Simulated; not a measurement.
# C4H4N2: up Jacob's ladder to CCSD(T)

How much do the methods differ for C4H4N2? The plan is to run it at one geometry with functionals of several rungs and with coupled cluster. The yardstick is the atomisation energy at the CCSD(T) limit.

Program: an electronic-structure code, Gaussian basis. Level of theory: functionals in def2-TZVPP, the program's frozen cores in correlated methods. These are calculated values, not measurements.

Levels to be run: LDA (SPW92), PBE-D4, revPBE-D4, BLYP-D4, r2SCAN-D4, B97M-V, PBE0-D4, B3LYP-D4, r2SCANh-D4, r2SCAN0-D4, HSE06-D4, BHLYP-D4, CAM-B3LYP-D4, LC-ωPBE, ωB97X-V, ωB97M-V, B2PLYP, PBE-QIDH; CCSD(T)/def2-SVP; CCSD(T)/def2-TZVPP; MP2/def2-QZVPP; extrapolation to the limit; RPA on PBE.

## (1) Structure used throughout

All runs share one geometry, relaxed beforehand with PBE0-D4 in a triple-zeta def2 set.

SMILES `c1cncnc1`, 10 atoms, charge 0, spin multiplicity 1.

Atoms are counted from 1 here; the program's logs count them from 0.

Bond lengths: C1–C2 1.384 Å, C1–C6 1.384 Å, C1–H7 1.083 Å, C2–N3 1.328 Å, C2–H8 1.087 Å, N3–C4 1.327 Å, C4–N5 1.327 Å, C4–H9 1.087 Å, N5–C6 1.328 Å, C6–H10 1.087 Å. Angles: C2–C1–C6 116.4°, C2–C1–H7 121.8°, C6–C1–H7 121.8°, C1–C2–N3 122.3°, C1–C2–H8 121.1°, N3–C2–H8 116.6°, C2–N3–C4 115.9°, N3–C4–N5 127.1°, N3–C4–H9 116.4°, N5–C4–H9 116.4°, C4–N5–C6 115.9°, C1–C6–N5 122.3°, C1–C6–H10 121.1°, N5–C6–H10 116.6°.

Geometry (Å):

```
C     0.7126   -0.3608   -0.8048
C    -0.1402   -1.2282   -0.1440
N    -0.9786   -0.8166    0.8001
C    -0.9513    0.4816    1.0745
N    -0.1815    1.4040    0.5104
C     0.6491    0.9705   -0.4308
H     1.3929   -0.7052   -1.5733
H    -0.1534   -2.2895   -0.3778
H    -1.6343    0.8274    1.8459
H     1.2848    1.7167   -0.9002
```

## (2) LDA

This LDA is Slater exchange with PW92 correlation.

The input, in.yaml:

```yaml
crystal:
  periodic: [false, false, false]
  atoms:
    - {symbol: C, position_ang: [0.712578, -0.360766, -0.804824]}
    - {symbol: C, position_ang: [-0.140176, -1.228163, -0.144025]}
    - {symbol: N, position_ang: [-0.978632, -0.816555, 0.800055]}
    - {symbol: C, position_ang: [-0.951301, 0.481638, 1.074510]}
    - {symbol: N, position_ang: [-0.181540, 1.403950, 0.510432]}
    - {symbol: C, position_ang: [0.649105, 0.970504, -0.430774]}
    - {symbol: H, position_ang: [1.392894, -0.705208, -1.573281]}
    - {symbol: H, position_ang: [-0.153391, -2.289488, -0.377761]}
    - {symbol: H, position_ang: [-1.634300, 0.827424, 1.845888]}
    - {symbol: H, position_ang: [1.284764, 1.716673, -0.900228]}
basis:
  gaussian: {orbitals: def2-TZVPP}
hamiltonian: {xc: lda}
output: {orbitals: {seedname: orbitals}}
```

Started as:

```console
$ dft run in.yaml --threads 4 --pin off --events-out ev --progress --plain --max-ram 10444MiB
```

Further steps of the session: PBE-D4 (GGA); revPBE-D4 (GGA); BLYP-D4 (GGA); r2SCAN-D4 (meta-GGA); B97M-V (meta-GGA); PBE0-D4 (hybrid); B3LYP-D4 (hybrid); r2SCANh-D4 (hybrid); r2SCAN0-D4 (hybrid); HSE06-D4 (hybrid); BHLYP-D4 (hybrid); CAM-B3LYP-D4 (range-separated); LC-ωPBE (range-separated); ωB97X-V (range-separated); ωB97M-V (range-separated); B2PLYP (double hybrid); PBE-QIDH (double hybrid); CCSD(T) in def2-SVP; CCSD(T) in def2-TZVPP; MP2 in def2-QZVPP; RPA on PBE orbitals.

**Question.** What will the summary of the whole plan be? Wanted: atomisation energy, CCSD(T)/CBS; farthest beyond LDA; mean size of error, GGA; mean size of error, meta-GGA; mean size of error, hybrid; mean size of error, range-separated; mean size of error, double hybrid; gap, smallest and largest; T1 diagnostic.

**Answer**, as computed:

```
                               quantity                                      value
        atomisation energy, CCSD(T)/CBS                              4630.9 kJ/mol
 functionals within 23.2 kJ/mol (0.5 %)                         r2SCANh-D4, B2PLYP
                    farthest beyond LDA                     PBE-D4 (+256.6 kJ/mol)
                mean size of error, GGA                               156.4 kJ/mol
           mean size of error, meta-GGA                                42.7 kJ/mol
             mean size of error, hybrid                                82.6 kJ/mol
    mean size of error, range-separated                                47.3 kJ/mol
      mean size of error, double hybrid                                12.2 kJ/mol
              gap, smallest and largest  3.50 eV (LDA (SPW92)), 11.15 eV (LC-ωPBE)
                          T1 diagnostic                                     0.0142
triples share of the correlation energy                                      5.1 %
```

The LDA atomisation energy is off by 849.4 kJ/mol (18 %): it overbinds. PBE-D4 is off by +256.6 kJ/mol. Double hybrids carry the basis error of their MP2 part in triple zeta, and no dispersion term here, so their miss is partly the set-up's. By mean error the best rung here is double hybrid (12.2 kJ/mol) and the worst beyond LDA is GGA (156.4 kJ/mol). The reference freezes the cores and leaves out relativity and excitations past (T), so misses under about 23.2 kJ/mol can't be ranked. Hartree-Fock recovers 69 % of the binding; the rest is correlation. CCSD(T) in def2-SVP is off by -213.3 kJ/mol, worse than the median functional, from the basis alone. The gap grows from 3.5 to 11.2 eV across the functionals, mostly with the share of exact exchange. Against the measured enthalpy of formation, CCSD(T)/CBS is off by +12.6 kJ/mol and PBE-D4 by -244.1 kJ/mol. Left out at every level are anharmonicity, which would lower the calculated values a little, and the spin-orbit lowering of the C atoms, which would raise them a little; core-valence correlation, missing in the reference, would lower it. The restricted reference is unstable towards a spin-broken one.

**Sources of the measured values.**

CRC Handbook of Chemistry and Physics reports, for the gas of C4H4N2 at 298.15 K: enthalpy of formation 195.7 kJ/mol.

Run times: 23 of the runs behind this (inputs of 10 atoms) took 0.95 to 97 s of wall time each (median 2.6 s), on 4 threads of Intel Xeon Platinum 8488C. Among them: BLYP-D4/def2-TZVPP single point, 1.4 s; LC-wPBE/def2-TZVPP single point, 1.7 s; r2SCAN-D4/def2-TZVPP single point, 2.6 s; B3LYP-D4/def2-TZVPP single point, 2.8 s; wB97M-V/def2-TZVPP single point, 6 s; PBE0-D4/def2-TZVP vibrational analysis, 97 s. Each time covers all that its run computed. The hosts were shared with other jobs. The program was a development build.
